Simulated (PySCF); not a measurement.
# CH₂O: core binding energies at several levels of theory, part 2 of 3

PySCF 2.14.0. Atoms count from 0.

### 7 X-ray photoelectron lines: PBE, X2C

What the job is given:

```
{"job": {"kind": "xps", "xc": "PBE"}, "charge": 0, "multiplicity": 1}
C      0.093232    -0.045124    -0.026168
O      1.272966    -0.241000    -0.049648
H     -0.655306    -0.878058    -0.035040
H     -0.345324     0.984819     0.006213
```

Method: delta-SCF UKS PBE, pcX-2 on the ionised atom, pcseg-1 elsewhere, spin-free X2C.

Log:

```text
ground state, core basis on atom 0 (C), 69 functions
  cycle   1  E = -114.34572172  |g| = 6.83e-01
  cycle   2  E = -113.55522990  |g| = 2.01e+00
  cycle   3  E = -114.43797024  |g| = 9.89e-02
  cycle   4  E = -114.43934338  |g| = 6.93e-02
  cycle   5  E = -114.44048285  |g| = 8.21e-03
  cycle   6  E = -114.44050003  |g| = 7.80e-04
  cycle   7  E = -114.44050061  |g| = 5.78e-05
  E(ground) = -114.44052947 Eh
hole in C 1s of atom 0
  cycle   1  E = -103.13663795  |g| = 1.50e+00
  cycle   2  E = -101.98539933  |g| = 2.17e+00
  cycle   3  E = -103.25898795  |g| = 9.97e-01
  cycle   4  E = -103.59253371  |g| = 3.77e-01
  cycle   5  E = -103.64988910  |g| = 4.87e-02
  cycle   6  E = -103.65105965  |g| = 9.51e-03
  cycle   7  E = -103.65112448  |g| = 2.20e-03
  cycle   8  E = -103.65113687  |g| = 1.19e-03
  cycle   9  E = -103.65114093  |g| = 2.72e-04
  E(ion) = -103.65115636 Eh   <S^2> = 0.7802   hole on atom = 1.000   binding energy = 293.594 eV
ground state, core basis on atom 1 (O), 69 functions
  cycle   1  E = -114.46496363  |g| = 1.18e-01
  cycle   2  E = -114.46168914  |g| = 1.40e-01
  cycle   3  E = -114.46310243  |g| = 1.10e-01
  cycle   4  E = -114.46535665  |g| = 2.00e-03
  cycle   5  E = -114.46535772  |g| = 7.66e-04
  cycle   6  E = -114.46535797  |g| = 1.92e-04
  E(ground) = -114.46532555 Eh
hole in O 1s of atom 1
  cycle   1  E = -93.88061468  |g| = 2.24e+00
  cycle   2  E = -93.25595243  |g| = 2.39e+00
  cycle   3  E = -94.58637687  |g| = 5.46e-01
  cycle   4  E = -94.64954955  |g| = 2.60e-01
  cycle   5  E = -94.67665697  |g| = 3.25e-02
  cycle   6  E = -94.67714160  |g| = 1.03e-02
  cycle   7  E = -94.67718013  |g| = 4.33e-04
  cycle   8  E = -94.67718047  |g| = 1.19e-04
  E(ion) = -94.67720854 Eh   <S^2> = 0.7599   hole on atom = 1.000   binding energy = 538.462 eV
```

Run time: 0.83 s. Hardware: 1 thread of Intel Xeon 6975P-C, shared host; peak memory 0.28 GiB.

Binding energies by hole, beside the orbital energy of the ground state; the difference holds orbital relaxation and, for a density functional, its self-interaction error:

| hole | stands for | environment | ΔSCF (eV) | −ε (eV) | ⟨S²⟩ | measured (eV) |
| --- | --- | --- | --- | --- | --- | --- |
| C1s on C0 | C0 | aldehyde carbonyl carbon | 293.59 | 271.7 | 0.780 | 294.47 |
| O1s on O1 | O1 | aldehyde oxygen | 538.46 | 511.1 | 0.760 | 539.48 |

Measured: gas; Zheng, Zhang, Jin, Southworth, Cheng, Phys. Chem. Chem. Phys. 2022, 24, 13587.

### 8 Core holes by ΔSCF: TPSS, X2C

What the job is given:

```
{"job": {"kind": "xps", "xc": "TPSS"}, "charge": 0, "multiplicity": 1}
C      0.093232    -0.045124    -0.026168
O      1.272966    -0.241000    -0.049648
H     -0.655306    -0.878058    -0.035040
H     -0.345324     0.984819     0.006213
```

Method: delta-SCF UKS TPSS, pcX-2 on the ionised atom, pcseg-1 elsewhere, spin-free X2C.

Log:

```text
ground state, core basis on atom 0 (C), 69 functions
  cycle   1  E = -114.49191105  |g| = 6.94e-01
  cycle   2  E = -113.77511637  |g| = 1.93e+00
  cycle   3  E = -114.58541440  |g| = 8.99e-02
  cycle   4  E = -114.58672518  |g| = 5.67e-02
  cycle   5  E = -114.58749434  |g| = 6.99e-03
  cycle   6  E = -114.58750642  |g| = 5.72e-04
  cycle   7  E = -114.58750651  |g| = 9.29e-05
  E(ground) = -114.58759697 Eh
hole in C 1s of atom 0
  cycle   1  E = -103.24846240  |g| = 1.50e+00
  cycle   2  E = -102.21285830  |g| = 2.11e+00
  cycle   3  E = -103.40882769  |g| = 9.53e-01
  cycle   4  E = -103.71510131  |g| = 3.58e-01
  cycle   5  E = -103.76755177  |g| = 4.15e-02
  cycle   6  E = -103.76843611  |g| = 9.86e-03
  cycle   7  E = -103.76853632  |g| = 3.28e-03
  cycle   8  E = -103.76857314  |g| = 1.65e-03
  cycle   9  E = -103.76858200  |g| = 2.60e-04
  E(ion) = -103.76863432 Eh   <S^2> = 0.7869   hole on atom = 1.000   binding energy = 294.399 eV
ground state, core basis on atom 1 (O), 69 functions
  cycle   1  E = -114.61176674  |g| = 6.99e-01
  cycle   2  E = -114.60892722  |g| = 1.32e-01
  cycle   3  E = -114.58900113  |g| = 3.53e-01
  cycle   4  E = -114.61217298  |g| = 3.06e-03
  cycle   5  E = -114.61217447  |g| = 1.09e-03
  cycle   6  E = -114.61217456  |g| = 4.04e-04
  E(ground) = -114.61212331 Eh
hole in O 1s of atom 1
  cycle   1  E = -93.99705829  |g| = 2.23e+00
  cycle   2  E = -93.46977169  |g| = 2.32e+00
  cycle   3  E = -94.71919840  |g| = 5.01e-01
  cycle   4  E = -94.77405725  |g| = 2.29e-01
  cycle   5  E = -94.79511106  |g| = 2.21e-02
  cycle   6  E = -94.79532827  |g| = 6.93e-03
  cycle   7  E = -94.79534577  |g| = 6.12e-04
  cycle   8  E = -94.79534630  |g| = 1.41e-04
  E(ion) = -94.79539784 Eh   <S^2> = 0.7607   hole on atom = 1.000   binding energy = 539.241 eV
```

It took 1.4 s on 1 thread of Intel Xeon 6975P-C, shared host; peak memory 0.28 GiB.

Binding energies by hole, beside the orbital energy of the ground state; the difference holds orbital relaxation and, for a density functional, its self-interaction error:

| hole | stands for | environment | ΔSCF (eV) | −ε (eV) | ⟨S²⟩ | measured (eV) |
| --- | --- | --- | --- | --- | --- | --- |
| C1s on C0 | C0 | aldehyde carbonyl carbon | 294.40 | 274.5 | 0.787 | 294.47 |
| O1s on O1 | O1 | aldehyde oxygen | 539.24 | 514.6 | 0.761 | 539.48 |

Measured: gas; Zheng, Zhang, Jin, Southworth, Cheng, Phys. Chem. Chem. Phys. 2022, 24, 13587.

### 9 X-ray photoelectron lines: HF, X2C

What the job is given:

```
{"job": {"kind": "xps", "xc": "HF"}, "charge": 0, "multiplicity": 1}
C      0.093232    -0.045124    -0.026168
O      1.272966    -0.241000    -0.049648
H     -0.655306    -0.878058    -0.035040
H     -0.345324     0.984819     0.006213
```

Level: delta-SCF UKS HF, pcX-2 on the ionised atom, pcseg-1 elsewhere, spin-free X2C.

Log:

```text
ground state, core basis on atom 0 (C), 69 functions
  cycle   1  E = -113.83527771  |g| = 6.39e-01
  cycle   2  E = -113.87868419  |g| = 5.37e-01
  cycle   3  E = -113.92959306  |g| = 4.40e-02
  cycle   4  E = -113.93048122  |g| = 1.91e-02
  cycle   5  E = -113.93066704  |g| = 7.81e-03
  cycle   6  E = -113.93071912  |g| = 2.48e-03
  cycle   7  E = -113.93072247  |g| = 3.57e-04
  E(ground) = -113.93072247 Eh
hole in C 1s of atom 0
  cycle   1  E = -102.58250304  |g| = 1.47e+00
  cycle   2  E = -102.86525034  |g| = 8.64e-01
  cycle   3  E = -103.07765274  |g| = 2.34e-01
  cycle   4  E = -103.09794536  |g| = 6.32e-02
  cycle   5  E = -103.10064462  |g| = 3.12e-02
  cycle   6  E = -103.10337796  |g| = 3.03e-02
  cycle   7  E = -103.10357812  |g| = 3.04e-02
  cycle   8  E = -103.09387177  |g| = 1.83e-02
  cycle   9  E = -103.09270931  |g| = 1.02e-02
  cycle  10  E = -103.09127864  |g| = 1.19e-02
[... 30 cycles left out ...]
  cycle  41  E = -103.08934060  |g| = 1.33e-02
  cycle  42  E = -103.08833856  |g| = 1.77e-02
  cycle  43  E = -103.08778138  |g| = 2.00e-02
  cycle  44  E = -103.09013460  |g| = 9.96e-03
  cycle  45  E = -103.08948160  |g| = 1.27e-02
  cycle  46  E = -103.09076393  |g| = 7.62e-03
  cycle  47  E = -103.08984771  |g| = 1.11e-02
  cycle  48  E = -103.09214908  |g| = 7.04e-03
  cycle  49  E = -103.09043024  |g| = 8.76e-03
  cycle  50  E = -103.08926345  |g| = 1.37e-02
hole again with damping 0.5
  cycle   1  E = -102.58250304  |g| = 1.47e+00
  cycle   2  E = -102.86525034  |g| = 8.64e-01
  cycle   3  E = -103.09296941  |g| = 1.10e-01
  cycle   4  E = -103.09722537  |g| = 5.50e-02
  cycle   5  E = -103.09880426  |g| = 3.88e-02
  cycle   6  E = -103.10101014  |g| = 3.08e-02
  cycle   7  E = -103.10327146  |g| = 3.05e-02
  cycle   8  E = -103.10478317  |g| = 3.11e-02
  cycle   9  E = -103.09942960  |g| = 2.68e-02
  cycle  10  E = -103.09206505  |g| = 2.23e-02
[... 60 cycles left out ...]
  cycle  71  E = -103.09170746  |g| = 6.42e-03
  cycle  72  E = -103.09198772  |g| = 6.84e-03
  cycle  73  E = -103.09203215  |g| = 6.93e-03
  cycle  74  E = -103.09202661  |g| = 6.92e-03
  cycle  75  E = -103.09214079  |g| = 7.18e-03
  cycle  76  E = -103.09186625  |g| = 6.61e-03
  cycle  77  E = -103.09191620  |g| = 6.69e-03
  cycle  78  E = -103.09185231  |g| = 6.58e-03
  cycle  79  E = -103.09251584  |g| = 8.22e-03
  cycle  80  E = -103.09247769  |g| = 8.37e-03
hole again, all orbitals by overlap
  cycle   1  E = -102.58250304  |g| = 1.47e+00
  cycle   2  E = -102.86525034  |g| = 8.64e-01
  cycle   3  E = -103.09296941  |g| = 1.10e-01
  cycle   4  E = -103.09722537  |g| = 5.50e-02
  cycle   5  E = -103.09880426  |g| = 3.88e-02
  cycle   6  E = -103.10101014  |g| = 3.08e-02
  cycle   7  E = -103.10327146  |g| = 3.05e-02
  cycle   8  E = -103.10478317  |g| = 3.11e-02
  cycle   9  E = -103.09942960  |g| = 2.68e-02
  cycle  10  E = -103.09206505  |g| = 2.23e-02
[... 60 cycles left out ...]
  cycle  71  E = -103.09170746  |g| = 6.42e-03
  cycle  72  E = -103.09198772  |g| = 6.84e-03
  cycle  73  E = -103.09203215  |g| = 6.93e-03
  cycle  74  E = -103.09202661  |g| = 6.92e-03
  cycle  75  E = -103.09214079  |g| = 7.18e-03
  cycle  76  E = -103.09186625  |g| = 6.61e-03
  cycle  77  E = -103.09191620  |g| = 6.69e-03
  cycle  78  E = -103.09185231  |g| = 6.58e-03
  cycle  79  E = -103.09251584  |g| = 8.22e-03
  cycle  80  E = -103.09247769  |g| = 8.37e-03
  E(ion) = -103.09247769 Eh   <S^2> = 0.8226   hole on atom = 1.000   binding energy = 294.924 eV
ground state, core basis on atom 1 (O), 69 functions
  cycle   1  E = -113.95633706  |g| = 3.50e-02
  cycle   2  E = -113.95642194  |g| = 1.30e-02
  cycle   3  E = -113.95644425  |g| = 6.27e-03
  cycle   4  E = -113.95645116  |g| = 5.28e-04
  cycle   5  E = -113.95645135  |g| = 1.79e-04
  E(ground) = -113.95645135 Eh
hole in O 1s of atom 1
  cycle   1  E = -93.36533766  |g| = 2.19e+00
  cycle   2  E = -93.86128363  |g| = 1.20e+00
  cycle   3  E = -94.16851541  |g| = 1.16e-01
  cycle   4  E = -94.17348158  |g| = 2.92e-02
  cycle   5  E = -94.17416673  |g| = 1.46e-02
  cycle   6  E = -94.17449817  |g| = 5.03e-03
  cycle   7  E = -94.17454843  |g| = 2.48e-03
  cycle   8  E = -94.17456304  |g| = 7.58e-04
  cycle   9  E = -94.17456448  |g| = 1.32e-04
  E(ion) = -94.17456448 Eh   <S^2> = 0.7766   hole on atom = 1.000   binding energy = 538.293 eV
```

Wall time 2.1 s (1 thread of Intel Xeon 6975P-C, shared host); peak memory 0.28 GiB.

**What went wrong.** The run did not converge. Numbers from the part that failed are no properties of the molecule.

### 10 Core-electron binding energies: CAM-B3LYP, X2C

What the job is given:

```
{"job": {"kind": "xps", "xc": "CAM-B3LYP"}, "charge": 0, "multiplicity": 1}
C      0.093232    -0.045124    -0.026168
O      1.272966    -0.241000    -0.049648
H     -0.655306    -0.878058    -0.035040
H     -0.345324     0.984819     0.006213
```

Level: delta-SCF UKS CAM-B3LYP, pcX-2 on the ionised atom, pcseg-1 elsewhere, spin-free X2C.

Log:

```text
ground state, core basis on atom 0 (C), 69 functions
  cycle   1  E = -114.41813280  |g| = 7.10e-01
  cycle   2  E = -114.21409045  |g| = 1.29e+00
  cycle   3  E = -114.52342982  |g| = 3.21e-02
  cycle   4  E = -114.52364763  |g| = 1.12e-02
  cycle   5  E = -114.52367598  |g| = 2.88e-03
  cycle   6  E = -114.52367747  |g| = 6.87e-04
  cycle   7  E = -114.52367821  |g| = 1.17e-04
  E(ground) = -114.52368709 Eh
hole in C 1s of atom 0
  cycle   1  E = -103.18079253  |g| = 1.49e+00
  cycle   2  E = -102.89976277  |g| = 1.58e+00
  cycle   3  E = -103.58554397  |g| = 5.55e-01
  cycle   4  E = -103.68531218  |g| = 1.61e-01
  cycle   5  E = -103.69496569  |g| = 1.46e-02
  cycle   6  E = -103.69525076  |g| = 7.73e-03
  cycle   7  E = -103.69549205  |g| = 5.00e-03
  cycle   8  E = -103.69567938  |g| = 2.47e-03
  cycle   9  E = -103.69571117  |g| = 5.47e-04
  cycle  10  E = -103.69571178  |g| = 1.72e-04
  E(ion) = -103.69570515 Eh   <S^2> = 0.7983   hole on atom = 1.000   binding energy = 294.644 eV
ground state, core basis on atom 1 (O), 69 functions
  cycle   1  E = -114.54812425  |g| = 7.40e-02
  cycle   2  E = -114.54794179  |g| = 4.54e-02
  cycle   3  E = -114.54807489  |g| = 3.50e-02
  cycle   4  E = -114.54827650  |g| = 6.88e-04
  cycle   5  E = -114.54827715  |g| = 1.62e-04
  E(ground) = -114.54828992 Eh
hole in O 1s of atom 1
  cycle   1  E = -93.93647281  |g| = 2.22e+00
  cycle   2  E = -93.87867461  |g| = 1.93e+00
  cycle   3  E = -94.70963765  |g| = 2.84e-01
  cycle   4  E = -94.73038321  |g| = 7.41e-02
  cycle   5  E = -94.73239914  |g| = 6.66e-03
  cycle   6  E = -94.73244328  |g| = 2.29e-03
  cycle   7  E = -94.73245284  |g| = 8.41e-04
  cycle   8  E = -94.73245449  |g| = 3.45e-04
  E(ion) = -94.73247013 Eh   <S^2> = 0.7602   hole on atom = 1.000   binding energy = 539.216 eV
```

It took 1.4 s on 1 thread of Intel Xeon 6975P-C, shared host; peak memory 0.3 GiB.

The holes in one table. −ε is the ground-state orbital energy:

| hole | stands for | environment | ΔSCF (eV) | −ε (eV) | ⟨S²⟩ | measured (eV) |
| --- | --- | --- | --- | --- | --- | --- |
| C1s on C0 | C0 | aldehyde carbonyl carbon | 294.64 | 281.8 | 0.798 | 294.47 |
| O1s on O1 | O1 | aldehyde oxygen | 539.22 | 523.4 | 0.760 | 539.48 |

Measured: gas; Zheng, Zhang, Jin, Southworth, Cheng, Phys. Chem. Chem. Phys. 2022, 24, 13587.

### 11 Core holes by ΔSCF: SCAN, X2C

What the job is given:

```
{"job": {"kind": "xps", "basis": "pcX-1"}, "charge": 0, "multiplicity": 1}
C      0.093232    -0.045124    -0.026168
O      1.272966    -0.241000    -0.049648
H     -0.655306    -0.878058    -0.035040
H     -0.345324     0.984819     0.006213
```

With the program's defaults for keys left out, this is: delta-SCF UKS SCAN, pcX-1 on the ionised atom, pcseg-1 elsewhere, spin-free X2C.

Log:

```text
ground state, core basis on atom 0 (C), 48 functions
  cycle   1  E = -114.40758080  |g| = 6.49e-01
  cycle   2  E = -113.88990498  |g| = 1.67e+00
  cycle   3  E = -114.49161966  |g| = 7.07e-02
  cycle   4  E = -114.49240372  |g| = 3.91e-02
  cycle   5  E = -114.49277106  |g| = 5.60e-03
  cycle   6  E = -114.49277572  |g| = 1.16e-03
  cycle   7  E = -114.49277623  |g| = 4.76e-05
  E(ground) = -114.49591540 Eh
hole in C 1s of atom 0
  cycle   1  E = -103.15086070  |g| = 1.48e+00
  cycle   2  E = -102.31078396  |g| = 1.94e+00
  cycle   3  E = -103.33743645  |g| = 9.09e-01
  cycle   4  E = -103.63262491  |g| = 2.95e-01
  cycle   5  E = -103.66785958  |g| = 4.42e-02
  cycle   6  E = -103.66931549  |g| = 1.66e-02
  cycle   7  E = -103.67015461  |g| = 1.31e-02
  cycle   8  E = -103.67099852  |g| = 6.14e-03
  cycle   9  E = -103.67107698  |g| = 2.88e-03
  cycle  10  E = -103.67107918  |g| = 1.07e-03
  cycle  11  E = -103.67108140  |g| = 1.90e-04
  E(ion) = -103.67292456 Eh   <S^2> = 0.8858   hole on atom = 1.000   binding energy = 294.509 eV
ground state, core basis on atom 1 (O), 48 functions
  cycle   1  E = -114.49428105  |g| = 4.80e-02
  cycle   2  E = -114.49315078  |g| = 8.65e-02
  cycle   3  E = -114.49462681  |g| = 2.30e-02
  cycle   4  E = -114.49472459  |g| = 3.41e-03
  cycle   5  E = -114.49472622  |g| = 3.13e-04
  E(ground) = -114.49557516 Eh
hole in O 1s of atom 1
  cycle   1  E = -93.88664836  |g| = 2.20e+00
  cycle   2  E = -93.54671036  |g| = 2.10e+00
  cycle   3  E = -94.59687195  |g| = 4.99e-01
  cycle   4  E = -94.65679252  |g| = 1.91e-01
  cycle   5  E = -94.67220338  |g| = 2.31e-02
  cycle   6  E = -94.67243191  |g| = 8.98e-03
  cycle   7  E = -94.67246842  |g| = 1.92e-03
  cycle   8  E = -94.67247157  |g| = 4.50e-04
  E(ion) = -94.67564803 Eh   <S^2> = 0.7681   hole on atom = 1.000   binding energy = 539.328 eV
```

Wall time 0.92 s (1 thread of Intel Xeon 6975P-C, shared host); peak memory 0.3 GiB.

The holes in one table. −ε is the ground-state orbital energy:

| hole | stands for | environment | ΔSCF (eV) | −ε (eV) | ⟨S²⟩ | measured (eV) |
| --- | --- | --- | --- | --- | --- | --- |
| C1s on C0 | C0 | aldehyde carbonyl carbon | 294.51 (doubtful) | 276.2 | 0.886 | 294.47 |
| O1s on O1 | O1 | aldehyde oxygen | 539.33 | 516.7 | 0.768 | 539.48 |

Measured: gas; Zheng, Zhang, Jin, Southworth, Cheng, Phys. Chem. Chem. Phys. 2022, 24, 13587.

Doubtful: the ion did not converge, its hole moved, or its ⟨S²⟩ is well above 0.75.

(Part 2 of 3 ends here.)
